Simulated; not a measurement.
**CH4N (quartet): one geometry, many settings at distance C1–H5 along a hydrogen transfer = 1.090 Å**

Aim: run CH4N (quartet) at one geometry under a spread of methods and options, and see what each costs and gives.

Computed with an electronic-structure code, Gaussian basis. Level: the settings change from run to run.

7 further runs of the same task are left out: 1 for a mislabelled method, 5 that didn't finish, 1 set aside as unsound or not needed.

## (1) The system

The geometry derives from fragments relaxed apart (PBE0/def2-TZVP) and kept rigid, so it is no stationary point. A hydrogen atom is moved between rigid fragments.

6 atoms, charge 0, spin multiplicity 4.

Atoms are counted from 1 here; the program's logs count them from 0.

Bond lengths: C1–H2 1.090 Å, C1–H3 1.090 Å, C1–H4 1.090 Å, C1–H5 1.090 Å. Angles: H2–C1–H3 109.5°, H2–C1–H4 109.5°, H2–C1–H5 109.5°, H3–C1–H4 109.5°, H3–C1–H5 109.5°, H4–C1–H5 109.5°.

Coordinates:

```
C    -1.1285    0.0000    0.0000
H    -1.4917    1.0273    0.0000
H    -1.4917   -0.5137    0.8897
H    -1.4917   -0.5137   -0.8897
H    -0.0389    0.0000    0.0000
N     1.2925    0.0000    0.0000
```

## (2) CCSD on ROHF/STO-3G

Input file in.yaml:

```yaml
crystal:
  periodic: [false, false, false]
  atoms:
    - {symbol: C, position_ang: [-1.128491, 0.000000, 0.000000]}
    - {symbol: H, position_ang: [-1.491697, 1.027301, 0.000000]}
    - {symbol: H, position_ang: [-1.491697, -0.513650, 0.889668]}
    - {symbol: H, position_ang: [-1.491697, -0.513650, -0.889669]}
    - {symbol: H, position_ang: [-0.038875, 0.000000, 0.000000]}
    - {symbol: N, position_ang: [1.292509, 0.000000, 0.000000]}
basis:
  gaussian: {orbitals: STO-3G}
magnetization: {spin_polarized: false, initial_magnetization: 3}
correlation: {method: ccsd, electrons: outside_noble_gas}
accuracy: high
output: {forces: true}
```

Run with:

```bash
$ dft run in.yaml --threads 1 --pin off --events-out ev --progress --plain --max-ram 2393MiB
```

The log of the run (excerpt; [...] marks lines left out):

```text
Functional definition: HF
  name "HF"
  cite "Fock, Z. Phys. 61, 126 (1930) doi:10.1007/BF01340294"
  parent pbe
[...]
224 factors; integrals over basis functions are off by at most 2.0e-8 eV
[...]
mean field -2541.04557478 eV, -93.3817024907 hartree, gradient 7.9e-9 eV, S^2 3.750000; 0 other end points of the search recorded, 0 dependent functions left out
2 core orbitals not correlated: weight in the atoms' cores, before any rotation towards them, 1.000 or more for the frozen orbitals, at most 0.000 for the correlated occupied ones
reference -2541.04557478 eV, -93.3817024907 hartree; 8, 5 occupied and 4, 7 virtual orbitals, 224 factors
second order -1.59681220 eV of doubles, -0.04090434 eV of singles
cycle   1  -2.06090629 eV  change   -4.2e-1 eV  update   4.6e-2
[...]
cycle  19  -2.28665605 eV  change   4.1e-10 eV  update  6.1e-10
[...]
Total energy: -2543.33223083 eV, -93.4657355506 hartree
Atom 0 at    -1.128491     0.000000     0.000000 Å, force    -2.369064     0.000021     0.000000 eV/Å
Atom 1 at    -1.491697     1.027301     0.000000 Å, force    -0.297075     0.669335    -0.000000 eV/Å
Atom 2 at    -1.491697    -0.513650     0.889668 Å, force    -0.297082    -0.334678     0.579675 eV/Å
Atom 3 at    -1.491697    -0.513650    -0.889669 Å, force    -0.297082    -0.334678    -0.579675 eV/Å
Atom 4 at    -0.038875     0.000000     0.000000 Å, force    -2.108088    -0.000000    -0.000000 eV/Å
Atom 5 at     1.292509     0.000000     0.000000 Å, force     5.368392     0.000000     0.000000 eV/Å
Dipole moment:     0.053368     0.000000     0.000000 e Å
```

It took 0.3 s on 1 thread of Arm Neoverse V2, shared host.

From the report: correlation -2.2867 eV; T1 0.011; largest double amplitude 0.06.

## (3) CCSD on ROHF/6-31G

in.yaml: that of step 2 with these lines changed.

```diff
@@ -10,6 +10,6 @@
 basis:
-  gaussian: {orbitals: STO-3G}
+  gaussian: {orbitals: 6-31G}
 magnetization: {spin_polarized: false, initial_magnetization: 3}
-correlation: {method: ccsd, electrons: outside_noble_gas}
+hamiltonian: {pseudopotentials: {relativity: none}}
+correlation: {method: ccsd, electrons: valence}
 accuracy: high
-output: {forces: true}
```

Launched as before.

The log of the run (excerpt; [...] marks lines left out):

```text
Functional definition: HF
  name "HF"
  cite "Fock, Z. Phys. 61, 126 (1930) doi:10.1007/BF01340294"
  parent pbe
[...]
652 factors; integrals over basis functions are off by at most 3.0e-9 eV
[...]
mean field -2571.33882932 eV, -94.4949590614 hartree, gradient 1.6e-8 eV, S^2 3.750000; 0 other end points of the search recorded, 0 dependent functions left out
[...]
2 core orbitals not correlated: weight in the atoms' cores, before any rotation towards them, 1.000 or more for the frozen orbitals, at most 0.000 for the correlated occupied ones
reference -2571.33882932 eV, -94.4949590614 hartree; 8, 5 occupied and 16, 19 virtual orbitals, 652 factors
second order -3.62596233 eV of doubles, -0.09554977 eV of singles
cycle   1  -4.24419591 eV  change   -5.2e-1 eV  update   5.4e-2
[...]
cycle  21  -4.50110170 eV  change   9.1e-10 eV  update  7.5e-10
Total energy: -2575.83993102 eV, -94.6603714981 hartree
```

It took 0.63 s on 1 thread of Arm Neoverse V2, shared host.

From the report: correlation -4.5011 eV; T1 0.019; largest double amplitude 0.04.

## (4) CCSDT(Q) on UHF/STO-3G

in.yaml: that of step 3 with these lines changed.

```diff
@@ -10,6 +10,4 @@
 basis:
-  gaussian: {orbitals: 6-31G}
-magnetization: {spin_polarized: false, initial_magnetization: 3}
-hamiltonian: {pseudopotentials: {relativity: none}}
-correlation: {method: ccsd, electrons: valence}
-accuracy: high
+  gaussian: {orbitals: STO-3G}
+magnetization: {spin_polarized: true, initial_magnetization: 3}
+correlation: {method: ccsdt_q, electrons: outside_noble_gas}
```

Launched as before.

The log of the run (excerpt; [...] marks lines left out):

```text
Functional definition: HF
  name "HF"
  cite "Fock, Z. Phys. 61, 126 (1930) doi:10.1007/BF01340294"
  parent pbe
[...]
222 factors; integrals over basis functions are off by at most 3.0e-8 eV
[...]
mean field -2541.12241830 eV, -93.3845264379 hartree, gradient 1.1e-6 eV, S^2 3.756977; 0 other end points of the search recorded, 0 dependent functions left out
2 core orbitals not correlated: weight in the atoms' cores, before any rotation towards them, 1.000 or more for the frozen orbitals, at most 0.000 for the correlated occupied ones
reference -2541.12241830 eV, -93.3845264379 hartree; 8, 5 occupied and 4, 7 virtual orbitals, 222 factors
second order -1.58080168 eV of doubles, -0.00000000 eV of singles
cycle   1  -1.99012943 eV  change   -4.1e-1 eV  update   4.5e-2
[...]
cycle  12  -2.21812614 eV  change   -6.6e-8 eV  update   6.5e-7
perturbative correction -0.00112636 eV, -0.0000413930 hartree
Total energy: -2543.34167080 eV, -93.4660824629 hartree
```

Wall time 1.9 s (1 thread of Arm Neoverse V2, shared host).

From the report: ⟨S²⟩ of the determinant 3.757 (pure quartet: 3.75); correlation -2.2193 eV; T1 0.004; largest double amplitude 0.06.

## (5) BCCD on UHF/cc-pVDZ

in.yaml: that of step 4 with these lines changed.

```diff
@@ -10,4 +10,5 @@
 basis:
-  gaussian: {orbitals: STO-3G}
+  gaussian: {orbitals: cc-pVDZ}
 magnetization: {spin_polarized: true, initial_magnetization: 3}
-correlation: {method: ccsdt_q, electrons: outside_noble_gas}
+correlation: {method: bccd, electrons: valence}
+accuracy: high
```

Launched as before.

The log of the run (excerpt; [...] marks lines left out):

```text
Functional definition: HF
  name "HF"
  cite "Fock, Z. Phys. 61, 126 (1930) doi:10.1007/BF01340294"
  parent pbe
[...]
1078 factors; integrals over basis functions are off by at most 3.3e-9 eV
[...]
mean field -2572.25121545 eV, -94.5284886331 hartree, gradient 1.6e-8 eV, S^2 3.763951; 0 other end points of the search recorded, 0 dependent functions left out
2 core orbitals not correlated: weight in the atoms' cores, before any rotation towards them, 1.000 or more for the frozen orbitals, at most 0.000 for the correlated occupied ones
reference -2572.25121545 eV, -94.5284886331 hartree; 8, 5 occupied and 38, 41 virtual orbitals, 1078 factors
second order -6.65374074 eV of doubles, -0.00000000 eV of singles
cycle   1  -7.45523650 eV  change   -8.0e-1 eV  update   5.4e-2
[...]
cycle  21  -7.71061415 eV  change  -2.9e-10 eV  update  6.6e-10
Total energy: -2579.96182960 eV, -94.8118484768 hartree
```

Run time: 3.2 s. Hardware: 1 thread of Arm Neoverse V2, shared host; peak memory 0.26 GiB.

From the report: ⟨S²⟩ of the determinant 3.764 (pure quartet: 3.75); correlation -7.7106 eV; largest double amplitude 0.04.

## (6) BCCD(T) on UHF/cc-pVDZ

in.yaml: that of step 5 with these lines changed.

```diff
@@ -12,3 +12,2 @@
 magnetization: {spin_polarized: true, initial_magnetization: 3}
-correlation: {method: bccd, electrons: valence}
-accuracy: high
+correlation: {method: bccd_t, electrons: valence}
```

Launched as before.

The log of the run (excerpt; [...] marks lines left out):

```text
Functional definition: HF
  name "HF"
  cite "Fock, Z. Phys. 61, 126 (1930) doi:10.1007/BF01340294"
  parent pbe
[...]
439 factors; integrals over basis functions are off by at most 1.3e-3 eV
[...]
mean field -2572.25118667 eV, -94.5284875757 hartree, gradient 8.1e-6 eV, S^2 3.763951; 0 other end points of the search recorded, 0 dependent functions left out
2 core orbitals not correlated: weight in the atoms' cores, before any rotation towards them, 1.000 or more for the frozen orbitals, at most 0.000 for the correlated occupied ones
reference -2572.25118667 eV, -94.5284875757 hartree; 8, 5 occupied and 38, 41 virtual orbitals, 439 factors
second order -6.65372888 eV of doubles, -0.00000000 eV of singles
cycle   1  -7.45525626 eV  change   -8.0e-1 eV  update   5.4e-2
[...]
cycle  10  -7.71063325 eV  change   -1.3e-6 eV  update   6.0e-6
perturbative correction -0.16013745 eV, -0.0058849426 hartree
Total energy: -2580.12195737 eV, -94.8177330638 hartree
```

Wall time 1.5 s (1 thread of Arm Neoverse V2, shared host).

From the report: ⟨S²⟩ of the determinant 3.764 (pure quartet: 3.75); correlation -7.8708 eV; largest double amplitude 0.04.

## (7) BCCD on ROHF/cc-pVDZ

in.yaml: that of step 6 with these lines changed.

```diff
@@ -10,4 +10,5 @@
 basis:
-  gaussian: {orbitals: cc-pVDZ}
-magnetization: {spin_polarized: true, initial_magnetization: 3}
-correlation: {method: bccd_t, electrons: valence}
+  gaussian: {orbitals: cc-pVDZ, point_charges: [{charge: -1.00, position_ang: [5.807, 0.430, -0.327]}]}
+magnetization: {spin_polarized: false, initial_magnetization: 3}
+correlation: {method: bccd, electrons: valence}
+accuracy: high
```

The command is unchanged.

The log of the run (excerpt; [...] marks lines left out):

```text
Functional definition: HF
  name "HF"
  cite "Fock, Z. Phys. 61, 126 (1930) doi:10.1007/BF01340294"
  parent pbe
[...]
1078 factors; integrals over basis functions are off by at most 3.3e-9 eV
[...]
mean field -2572.09397908 eV, -94.5227103033 hartree, gradient 1.4e-8 eV, S^2 3.750000; 0 other end points of the search recorded, 0 dependent functions left out
[...]
2 core orbitals not correlated: weight in the atoms' cores, before any rotation towards them, 1.000 or more for the frozen orbitals, at most 0.000 for the correlated occupied ones
reference -2572.09397908 eV, -94.5227103033 hartree; 8, 5 occupied and 38, 41 virtual orbitals, 1078 factors
second order -6.69523109 eV of doubles, -0.08938146 eV of singles
cycle   1  -7.60842610 eV  change   -8.2e-1 eV  update   5.6e-2
[...]
cycle  20  -7.85498461 eV  change   5.5e-10 eV  update   1.5e-9
Total energy: -2579.94896369 eV, -94.8113756632 hartree
```

Wall time 4.4 s (1 thread of Arm Neoverse V2, shared host); peak memory 0.29 GiB.

From the report: correlation -7.8550 eV; largest double amplitude 0.03.

## (8) CCSD(T) on ROHF/STO-3G

in.yaml: that of step 7 with these lines changed.

```diff
@@ -10,5 +10,5 @@
 basis:
-  gaussian: {orbitals: cc-pVDZ, point_charges: [{charge: -1.00, position_ang: [5.807, 0.430, -0.327]}]}
+  gaussian: {orbitals: STO-3G}
 magnetization: {spin_polarized: false, initial_magnetization: 3}
-correlation: {method: bccd, electrons: valence}
-accuracy: high
+correlation: {method: ccsd_t, electrons: all}
+output: {forces: true}
```

The command is unchanged.

The log of the run (excerpt; [...] marks lines left out):

```text
Functional definition: HF
  name "HF"
  cite "Fock, Z. Phys. 61, 126 (1930) doi:10.1007/BF01340294"
  parent pbe
[...]
183 factors; integrals over basis functions are off by at most 3.5e-5 eV
[...]
mean field -2541.04552544 eV, -93.3817006775 hartree, gradient 2.5e-6 eV, S^2 3.750000; 0 other end points of the search recorded, 0 dependent functions left out
reference -2541.04552544 eV, -93.3817006775 hartree; 10, 7 occupied and 4, 7 virtual orbitals, 183 factors
second order -1.61012213 eV of doubles, -0.04112037 eV of singles
cycle   1  -2.07329721 eV  change   -4.2e-1 eV  update   4.6e-2
[...]
cycle  10  -2.29874587 eV  change   -3.1e-6 eV  update   2.0e-6
perturbative correction -0.00601451 eV, -0.0002210292 hartree
[...]
Total energy: -2543.35028582 eV, -93.4663990591 hartree
Atom 0 at    -1.128491     0.000000     0.000000 Å, force    -2.373497     0.000021    -0.000000 eV/Å
Atom 1 at    -1.491697     1.027301     0.000000 Å, force    -0.297498     0.671280     0.000000 eV/Å
Atom 2 at    -1.491697    -0.513650     0.889668 Å, force    -0.297506    -0.335650     0.581360 eV/Å
Atom 3 at    -1.491697    -0.513650    -0.889669 Å, force    -0.297506    -0.335650    -0.581360 eV/Å
Atom 4 at    -0.038875     0.000000     0.000000 Å, force    -2.093331    -0.000000    -0.000000 eV/Å
Atom 5 at     1.292509     0.000000     0.000000 Å, force     5.359338     0.000000     0.000000 eV/Å
Dipole moment:     0.053431     0.000000     0.000000 e Å
```

It took 0.33 s on 1 thread of Arm Neoverse V2, shared host.

From the report: correlation -2.3048 eV; T1 0.010; largest double amplitude 0.06.

## (9) CISD/def2-SVPD

in.yaml: that of step 8 with these lines changed.

```diff
@@ -10,5 +10,5 @@
 basis:
-  gaussian: {orbitals: STO-3G}
+  gaussian: {orbitals: def2-SVPD}
 magnetization: {spin_polarized: false, initial_magnetization: 3}
-correlation: {method: ccsd_t, electrons: all}
-output: {forces: true}
+correlation: {active_space: {ras: {orbitals: [5, 3, 62], electrons: 13, max_holes: 2, max_particles: 2}, fixed_orbitals: true}}
+scf: {lower_state_search: off}
```

Same command.

The log of the run:

```text
Functional definition: HF
  name "HF"
  cite "Fock, Z. Phys. 61, 126 (1930) doi:10.1007/BF01340294"
  parent pbe
  exchange = exact_x
  correlation = 0
these checks for a lower state are left out or cut short: stability, starts, cluster_reference, orbital_swaps, neighbouring_geometries, increment
714 factors; integrals over basis functions are off by at most 1.2e-3 eV
mean field evaluation 1: about -2567.6991 eV, gradient 2.1e1 eV
mean field evaluation 2: about -2567.7062 eV, gradient 2.1e1 eV
mean field evaluation 4: about -2569.7199 eV, gradient 3.5e0 eV
mean field evaluation 8: about -2569.8122 eV, gradient 2.8e-1 eV
mean field evaluation 16: about -2569.8129 eV, gradient 1.6e-6 eV
mean field -2569.81285499 eV, -94.4388805390 hartree, gradient 1.6e-6 eV, S^2 3.750000; 0 other end points of the search recorded, 0 dependent functions left out
reference -2569.81285499 eV, -94.4388805390 hartree; 10, 7 occupied and 62, 65 virtual orbitals, 714 factors
state -2577.48649738 eV, -94.7208816955 hartree
Total energy: -2577.48649738 eV, -94.7208816955 hartree
Checks for a lower state left out: stability, starts, cluster_reference, orbital_swaps, neighbouring_geometries, increment
```

Run time: 59 s. Hardware: 1 thread of Arm Neoverse V2, shared host; peak memory 0.36 GiB.

From the report: 637,392 determinants.

## (10) The runs in one table

Where basis and cores are those of an earlier UCCSDT(Q)/cc-pVDZ run (-2580.1475 eV), and the state is the same kind, the miss against it is given.

```
                                       level         correlated  functions  energy (eV)  from UCCSDT(Q) (meV)    time
                         CCSD on ROHF/STO-3G  outside noble gas         14   -2543.3322                         0.3 s
                          CCSD on ROHF/6-31G            valence         26   -2575.8399                        0.63 s
                      CCSDT(Q) on UHF/STO-3G  outside noble gas         14   -2543.3417                         1.9 s
                         BCCD on UHF/cc-pVDZ            valence         48   -2579.9618                 185.7   3.2 s
                      BCCD(T) on UHF/cc-pVDZ            valence         48   -2580.1220                  25.6   1.5 s
BCCD on ROHF/cc-pVDZ (beside a point charge)            valence         48   -2579.9490                         4.4 s
                      CCSD(T) on ROHF/STO-3G                all         14   -2543.3503                        0.33 s
                              CISD/def2-SVPD  outside noble gas         72   -2577.4865                          59 s
```

## (11) Results

| quantity | value |
| --- | --- |
| runs | 8 |
| quickest | CCSD on ROHF/STO-3G, 0.3 s |
| slowest | CISD/def2-SVPD, 59 s |

In words: Total energies in different bases, with other cores or another treatment of relativity can't be set against each other. CISD/def2-SVPD took 195 times as long as CCSD on ROHF/STO-3G; the jobs differ in more than the method. Among the correlated runs with a miss given, it spans +26 to +186 meV.
